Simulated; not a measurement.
CaSe (rock salt): measured values beside static-lattice DFT from the program (plane waves, PAW), each functional on its own relaxed cell.

Basis and source of the measured values:
- a, V: room temperature; as given in M J Lucero, T M Henderson, G E Scuseria, Journal of Physics Condensed Matter (2012), arXiv:1111.4515
- B₀, ω_TO: temperature not stated; as given in S. C. Rakesh Roshan, N. Yedukondalu, Rajmohan Muthaiah et al., ACS Applied Energy Materials (2021), arXiv:2110.13857
- gap: indirect; temperature not stated; as given in arXiv:2211.14644
- ΔH_f: room temperature; 298 K; as given in Amanda Wang, Ryan Kingsbury, Matthew McDermott et al., Scientific Reports (2021), doi:10.1038/s41598-021-94550-5

```json
[
 {"quantity": "a (Å)", "measured": "…", "HSE06": "5.942", "LDA": "5.791", "PBE": "5.958", "r²SCAN": "5.935"},
 {"quantity": "V (Å³/atom)", "measured": "…", "HSE06": "26.23", "LDA": "24.27", "PBE": "26.44", "r²SCAN": "26.13"},
 {"quantity": "B₀ (GPa)", "measured": "…", "HSE06": "50.7", "LDA": "57.3", "PBE": "47.8", "r²SCAN": "52.0"},
 {"quantity": "gap (eV)", "measured": "…", "HSE06": "3.01", "LDA": "1.71", "PBE": "2.08", "r²SCAN": "2.52"},
 {"quantity": "ω_TO (cm⁻¹)", "measured": "…", "HSE06": "–", "LDA": "192", "PBE": "169", "r²SCAN": "180"},
 {"quantity": "ΔH_f (eV/atom)", "measured": "…", "HSE06": "–", "LDA": "-2.11", "PBE": "-2.03", "r²SCAN": "-2.32"}
]
```

### Question
Some entries are withheld; supply them.

### Answer

- a (Å), measured: 5.916
- V (Å³/atom), measured: 25.88
- B₀ (GPa), measured: 51.0
- gap (eV), measured: 3.85
- ω_TO (cm⁻¹), measured: 168
- ΔH_f (eV/atom), measured: -1.91

Where the basis is not the static lattice, differences also hold thermal and zero-point effects, which the calculations leave out.

All cells were relaxed under the symmetry of their starts (and spin orders); stability against distortions was not tested throughout. Spin–orbit coupling is left out wherever it is not named.

Potentials: the later of the program's two PAW sets.

The program is a plane-wave DFT code.

Formation energies count from the lowest solids of the elements computed at the same level, not from gases.
